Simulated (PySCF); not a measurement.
C2H2Cl, charge -1, singlet, at the geometry of the source list (in this run its highest filled SCF level lies above zero, so its values depend strongly on the basis, on diffuse functions most of all); DF-B3LYP/def2-TZVP run with PySCF.

Input for PySCF:
```python
from pyscf import gto, scf, dft

mol = gto.Mole()
mol.atom = '''
    C    -0.30653300   -0.14551000    0.00000000
    C     0.99669000    0.12698100    0.00000000
    Cl   -0.93808800   -1.75650600    0.00000000
    H    -1.07763100    0.61543700    0.00000000
    H     1.32556300    1.15959900    0.00000000
'''
mol.basis = 'def2-tzvp'
mol.charge = -1
mol.verbose = 5
mol.build()

mf = dft.RKS(mol)
mf.xc = 'b3lyp'
mf = mf.density_fit(auxbasis='def2-universal-jkfit')
mf.kernel()
```

Problem. Predict the main parts of the log of this PySCF run.

Solution. 
```
PySCF version 2.14.0

[INPUT] verbose = 5
[INPUT] max_memory = 4000
[INPUT] num. atoms = 5
[INPUT] num. electrons = 32
[INPUT] charge = -1
[INPUT] spin (= nelec alpha-beta = 2S) = 0
[INPUT] symmetry False subgroup None
[INPUT] Mole.unit = angstrom
[INPUT] Symbol           X                Y                Z      unit          X                Y                Z       unit  Magmom
[...]
[INPUT] ---------------- BASIS SET ----------------
[INPUT] l, kappa, [nprim/nctr], expnt,             c_1 c_2 ...
[INPUT] C
[...]
                                2035.233368       0.0017232738252
                                463.22562359      0.0089255715314
                                131.20019598      0.035727984502
                                42.853015891      0.11076259931
                                15.584185766      0.24295627626
[...]
                                2.5764896527      0.23744968655
[...]
                                7.9582622826      0.035864109092
                                2.3780826883      0.14215873329
                                0.81433208183     0.34270471845
[...]
[INPUT] Cl
[...]
                                10426.15688       0.0041990463961
                                2373.2334061      0.021592141679
                                671.56420071      0.084598850094
                                218.4199979       0.24757249724
                                77.572249714      0.47016930228
                                28.888815277      0.37436370716
[...]
                                39.339582961      0.10786112456
                                7.6740679989      -0.27408821574
[...]
                                1.8385832573      0.68636955368
[...]
                                157.6424169       0.018879300374
                                50.262520978      0.087206341273
                                18.536078105      0.2528561297
                                7.2940532777      0.4350715482
[...]
                                1.011                1
[...]
[INPUT] H
[...]
                                5.1235746         0.045021094
                                1.1646626         0.20189726
[...]
nuclear repulsion = 80.7994320349049
number of shells = 43
number of NR pGTOs = 171
number of NR cGTOs = 111
basis = def2-tzvp
ecp = {}

******** <class 'pyscf.df.df_jk.DFRKS'> ********
method = DFRKS
initial guess = minao
damping factor = 0
level_shift factor = 0
DIIS = <class 'pyscf.scf.diis.CDIIS'>
diis_start_cycle = 1
diis_space = 8
diis_damp = 0
SCF conv_tol = 1e-09
SCF conv_tol_grad = None
SCF max_cycles = 50
direct_scf = False
XC library pyscf.dft.libxc version 7.1.2
    S. Lehtola, C. Steigemann, M. J. T. Oliveira, and M. A. L. Marques,  SoftwareX 7, 1–5 (2018)
XC functionals = b3lyp
    P. J. Stephens, F. J. Devlin, C. F. Chabalowski, and M. J. Frisch,  J. Phys. Chem. 98, 11623 (1994)
radial grids:
    Treutler-Ahlrichs [JCP 102, 346 (1995); DOI:10.1063/1.469408] (M4) radial grids

becke partition: Becke, JCP 88, 2547 (1988); DOI:10.1063/1.454033
pruning grids: <function nwchem_prune>
grids dens level: 3
symmetrized grids: False
atomic radii adjust function: <function treutler_atomic_radii_adjust>
small_rho_cutoff = 0
Set gradient conv threshold to 3.16228e-05
Initial guess from minao.
atom C rad-grids = 75, ang-grids = [ 50  50  50  50  50  50  50  50  50  50  50  50  50  50  50  50  50  50
  50  50  50  50  86  86  86  86  86  86  86  86  86  86 266 266 266 266
 266 266 302 302 302 302 302 302 302 302 302 302 302 302 302 302 302 302
 302 302 302 302 266 266 266 266 266 266 266 266 266 266 266 266 266 266
 266 266 266]
atom Cl rad-grids = 80, ang-grids = [ 50  50  50  50  50  50  50  50  50  50  50  50  50  50  50  50  50  50
  50  50  50  50  50  50  86  86  86  86  86  86  86  86  86  86  86  86
  86 350 350 350 350 350 350 350 350 350 434 434 434 434 434 434 434 434
 434 434 434 434 434 434 434 434 434 434 350 350 350 350 350 350 350 350
 350 350 350 350 350 350 350 350]
atom H rad-grids = 50, ang-grids = [ 50  50  50  50  50  50  50  50  50  50  50  50  50  50  50  86  86  86
  86 266 266 266 266 266 302 302 302 302 302 302 302 302 302 302 302 302
 302 266 266 266 266 266 266 266 266 266 266 266 266 266]
tot_boxes 1638, boxes in each direction [11 12  7]
Padding 4 grids
tot grids = 66736
nelec by numeric integration = 30.997223513672488
******** <class 'pyscf.df.df.DF'> ********
auxbasis = def2-universal-jkfit
num shells = 100, num cGTOs = 314
size of aux basis 314
int3c2e [1/1], AO [0:43], nrow = 6216
E1 = -898.0008046348601  E2 = 279.42853553601674  Ecoul = 319.19124445386217  Exc = -39.76270891784545
init E= -537.772837063938
cond(S) = 30510.28283160975
[...]
  mo_energy =
[-1.01555418e+02 -1.02807555e+01 -1.02628375e+01 -9.52115295e+00
 -7.27301138e+00 -7.27123209e+00 -7.27121500e+00 -9.66648877e-01
 -8.29755730e-01 -6.04610733e-01 -5.13010016e-01 -4.53212164e-01
 -4.03659121e-01 -3.51763540e-01 -2.84848102e-01 -2.39152828e-01
 -6.02127530e-02 -1.25549778e-02  4.41127427e-02  9.61250286e-02
  1.29826183e-01  1.89540022e-01  1.95585741e-01  1.96978962e-01
  2.32985969e-01  2.44748332e-01  2.69298513e-01  2.88058216e-01
  3.26766600e-01  3.27687074e-01  3.66465520e-01  3.67377166e-01
  3.99385421e-01  4.08187416e-01  4.17419283e-01  4.60954872e-01
  5.02605948e-01  6.09424073e-01  6.16063537e-01  6.32747502e-01
  7.24972558e-01  7.27210305e-01  8.77167618e-01  9.22451710e-01
  9.26106598e-01  9.87642853e-01  1.03830812e+00  1.11210523e+00
  1.16297151e+00  1.18325601e+00  1.31228760e+00  1.35641429e+00
  1.42231573e+00  1.52893549e+00  1.53477161e+00  1.63061277e+00
  1.65007917e+00  1.68672357e+00  1.73028163e+00  1.73801808e+00
  1.75160136e+00  1.76132703e+00  1.80657074e+00  1.86691981e+00
  1.90357811e+00  1.92205838e+00  2.02250089e+00  2.02436257e+00
  2.07318328e+00  2.12531407e+00  2.15048786e+00  2.15354155e+00
  2.17494732e+00  2.19010411e+00  2.22174976e+00  2.31554626e+00
[...]
 -1.55510668e-01 -1.07133461e-01 -2.40595436e-02  3.81367959e-02
  2.28910502e-01  2.34956971e-01  2.54058155e-01  2.94872377e-01
  3.43100039e-01  4.06597714e-01  4.14742043e-01  4.18694283e-01
  4.68135751e-01  4.75470248e-01  4.99248634e-01  5.12869627e-01
  5.40582419e-01  5.47816429e-01  5.85127620e-01  6.20606911e-01
  6.22111578e-01  6.54918550e-01  6.74202235e-01  7.25435823e-01
  7.65373147e-01  8.72149835e-01  8.84060173e-01  8.88750229e-01
  9.89919563e-01  1.00480143e+00  1.14288533e+00  1.18656084e+00
  1.20338947e+00  1.22660480e+00  1.30135009e+00  1.37871752e+00
  1.43851184e+00  1.45405243e+00  1.59158387e+00  1.64618170e+00
  1.70534307e+00  1.81070469e+00  1.82258404e+00  1.90808419e+00
  1.91467992e+00  1.95379059e+00  1.98460919e+00  1.99764249e+00
  2.00092380e+00  2.02692851e+00  2.06686875e+00  2.14335695e+00
  2.16890324e+00  2.19581823e+00  2.28689644e+00  2.29306515e+00
  2.34843356e+00  2.38891442e+00  2.41506533e+00  2.41534696e+00
  2.44021865e+00  2.45543233e+00  2.49680503e+00  2.59841661e+00
  2.75443828e+00  2.79327361e+00  2.81322096e+00  2.93403154e+00
  3.01144124e+00  3.03624216e+00  3.06251645e+00  3.10091305e+00
  3.14197031e+00  3.19668733e+00  3.31893834e+00  3.33923479e+00
  3.35713913e+00  3.43227774e+00  3.49756691e+00  3.58872938e+00
  3.63261400e+00  3.66491655e+00  3.67423032e+00  3.83081644e+00
  3.92495353e+00  3.95436822e+00  4.28808496e+00  4.30119211e+00
  4.58523021e+00  4.60829486e+00  4.64894006e+00  4.82001684e+00
  4.94228780e+00  1.09052098e+01  1.09491541e+01  1.14283092e+01
  2.19930019e+01  2.26102924e+01  2.54604453e+01]
nelec by numeric integration = 32.00000956746646
E1 = -906.5642965704734  E2 = 288.1621555540694  Ecoul = 328.2107348229658  Exc = -40.04857926889639
cycle= 9 E= -537.602708981499  delta_E= -1.34e-08  |g|= 5.1e-05  |ddm|= 0.000526
[...]
  mo_energy =
[-1.01312803e+02 -9.98472406e+00 -9.90241615e+00 -9.24616298e+00
 -7.00655270e+00 -6.99957796e+00 -6.99942994e+00 -6.54634360e-01
 -4.90635279e-01 -3.25113009e-01 -2.46182581e-01 -1.86218874e-01
 -1.55511550e-01 -1.07134600e-01 -2.40594466e-02  3.81321824e-02
  2.28909023e-01  2.34959750e-01  2.54057430e-01  2.94871922e-01
  3.43100281e-01  4.06597898e-01  4.14740370e-01  4.18694803e-01
  4.68134463e-01  4.75470379e-01  4.99247070e-01  5.12868170e-01
  5.40581906e-01  5.47815969e-01  5.85127326e-01  6.20605558e-01
  6.22115282e-01  6.54918868e-01  6.74200565e-01  7.25433644e-01
  7.65372608e-01  8.72149144e-01  8.84058297e-01  8.88750148e-01
  9.89920002e-01  1.00480075e+00  1.14288518e+00  1.18656141e+00
  1.20338767e+00  1.22660501e+00  1.30134922e+00  1.37871627e+00
  1.43851041e+00  1.45405099e+00  1.59158277e+00  1.64618161e+00
  1.70534383e+00  1.81070206e+00  1.82258230e+00  1.90808560e+00
  1.91467968e+00  1.95378802e+00  1.98460751e+00  1.99764296e+00
  2.00092330e+00  2.02692622e+00  2.06686875e+00  2.14335515e+00
  2.16890178e+00  2.19581779e+00  2.28689445e+00  2.29306338e+00
  2.34843317e+00  2.38891347e+00  2.41506569e+00  2.41534665e+00
  2.44021761e+00  2.45543170e+00  2.49680728e+00  2.59841519e+00
  2.75443858e+00  2.79327092e+00  2.81322053e+00  2.93403244e+00
  3.01144357e+00  3.03624184e+00  3.06251542e+00  3.10091315e+00
  3.14196791e+00  3.19668628e+00  3.31893567e+00  3.33923768e+00
  3.35713661e+00  3.43227470e+00  3.49756703e+00  3.58872944e+00
  3.63261324e+00  3.66491436e+00  3.67423013e+00  3.83081562e+00
  3.92495491e+00  3.95436856e+00  4.28808671e+00  4.30119056e+00
  4.58522915e+00  4.60829342e+00  4.64893909e+00  4.82001626e+00
  4.94228837e+00  1.09052071e+01  1.09491511e+01  1.14283069e+01
  2.19929988e+01  2.26102905e+01  2.54604426e+01]
nelec by numeric integration = 32.0000095672424
E1 = -906.5643414170652  E2 = 288.1622003999234  Ecoul = 328.21078699131806  Exc = -40.048586591394645
cycle= 10 E= -537.602708982237  delta_E= -7.38e-10  |g|= 1.3e-05  |ddm|= 0.000101
[...]
  mo_energy =
[-1.01312798e+02 -9.98472223e+00 -9.90242091e+00 -9.24615792e+00
 -7.00654768e+00 -6.99957287e+00 -6.99942491e+00 -6.54630791e-01
 -4.90636303e-01 -3.25112389e-01 -2.46181578e-01 -1.86219140e-01
 -1.55509012e-01 -1.07132359e-01 -2.40594388e-02  3.81306333e-02
  2.28908512e-01  2.34961264e-01  2.54057451e-01  2.94872044e-01
  3.43101309e-01  4.06598045e-01  4.14739521e-01  4.18694857e-01
  4.68134945e-01  4.75470856e-01  4.99246975e-01  5.12868944e-01
  5.40582390e-01  5.47817392e-01  5.85127606e-01  6.20607737e-01
  6.22116180e-01  6.54920608e-01  6.74202481e-01  7.25432183e-01
  7.65372882e-01  8.72150836e-01  8.84057574e-01  8.88751210e-01
  9.89919900e-01  1.00480037e+00  1.14288499e+00  1.18656159e+00
  1.20338724e+00  1.22660657e+00  1.30134940e+00  1.37871673e+00
  1.43851038e+00  1.45405084e+00  1.59158238e+00  1.64618116e+00
  1.70534349e+00  1.81070048e+00  1.82258165e+00  1.90808617e+00
  1.91468154e+00  1.95379076e+00  1.98461069e+00  1.99764470e+00
  2.00092565e+00  2.02692800e+00  2.06687036e+00  2.14335635e+00
  2.16890127e+00  2.19581850e+00  2.28689735e+00  2.29306577e+00
  2.34843372e+00  2.38891566e+00  2.41506752e+00  2.41534853e+00
  2.44021851e+00  2.45543429e+00  2.49680896e+00  2.59841479e+00
  2.75443837e+00  2.79326983e+00  2.81321951e+00  2.93403356e+00
  3.01144520e+00  3.03624026e+00  3.06251596e+00  3.10091305e+00
  3.14196675e+00  3.19668461e+00  3.31893524e+00  3.33923820e+00
  3.35713620e+00  3.43227329e+00  3.49756681e+00  3.58872966e+00
  3.63261357e+00  3.66491401e+00  3.67422989e+00  3.83081529e+00
  3.92495444e+00  3.95436871e+00  4.28808877e+00  4.30118975e+00
  4.58522827e+00  4.60829253e+00  4.64893918e+00  4.82001501e+00
  4.94228733e+00  1.09052116e+01  1.09491556e+01  1.14283113e+01
  2.19929972e+01  2.26102896e+01  2.54604472e+01]
nelec by numeric integration = 32.00000956715954
E1 = -906.564251126196  E2 = 288.16211010910155  Ecoul = 328.2106942018564  Exc = -40.04858409275486
Extra cycle  E= -537.602708982189  delta_E= 4.73e-11  |g|= 1.87e-05  |ddm|= 4.21e-05
converged SCF energy = -537.602708982189
```
